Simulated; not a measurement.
According to the unnamed program at the r²SCAN+D4 level (PAW), Bi₂Se₃ in the trigonal phase (R-3m; Bi on 6c, Se on 3a, Se on 6c) relaxes to a = 4.149 Å, c = 29.471 Å. Bi has 6 nearest neighbours from 2.85 Å (octahedral); Se on 3a has 6 nearest neighbours from 3.08 Å (octahedral); Se on 6c has 3 nearest neighbours from 2.85 Å (trigonal pyramidal). Against the elements it lies at -42 kJ/mol of atoms, with no fitted shifts.

The Kohn–Sham gap is 0.68 eV (direct). The valence maximum lies at Γ and the conduction minimum at Γ. The screened hybrid HSE06 puts the gap at 0.86 eV. Gap from r²SCAN+D4 with spin–orbit coupling: 0.03 eV. Electrons at the band edge weigh 0.11, 0.11, 0.56 mₑ (principal values). The hole mass is 0.30, 0.30, 0.45 mₑ (principal values).

An equation-of-state fit gives a bulk modulus of 25.6 GPa. The relaxed-ion elastic constants in GPa are C11 = 83.4, C12 = 23.8, C13 = 17.1, C14 = -8.2, C33 = 31.6, C44 = 16.1. The elastic constants imply a Debye temperature near 173 K. Bader charges are Bi +1.11, Se -0.91 to -0.66 e.

Measured, for comparison: gap (eV) 0.30 [temperature not stated; as given in Sudong Park, Byungki Ryu, Journal of the Korean Physical Society (2016), arXiv:1610.06451] against 0.68 (0.03 with spin–orbit coupling); HSE06 0.86; a (Å) 4.143 [temperature not stated; as given in Xin Luo, Michael B. Sullivan, Su Ying Quek, Physical Review B (2012), arXiv:1308.1523] against 4.149; c (Å) 28.636 [temperature not stated; as given in Xin Luo, Michael B. Sullivan, Su Ying Quek, Physical Review B (2012), arXiv:1308.1523] against 29.471. The calculation is for a static lattice.

The cell was relaxed with r²SCAN+D4 under the symmetry of its start. The references are the lowest solids computed at this level, not always the standard phases. Scalar-relativistic: spin–orbit coupling is off unless named, which matters more the heavier the elements.

Potentials: the earlier of the program's two PAW sets. The files were generated under PBE; for other functionals the program regenerates the frozen cores, and for LDA and PBEsol the local potential too.
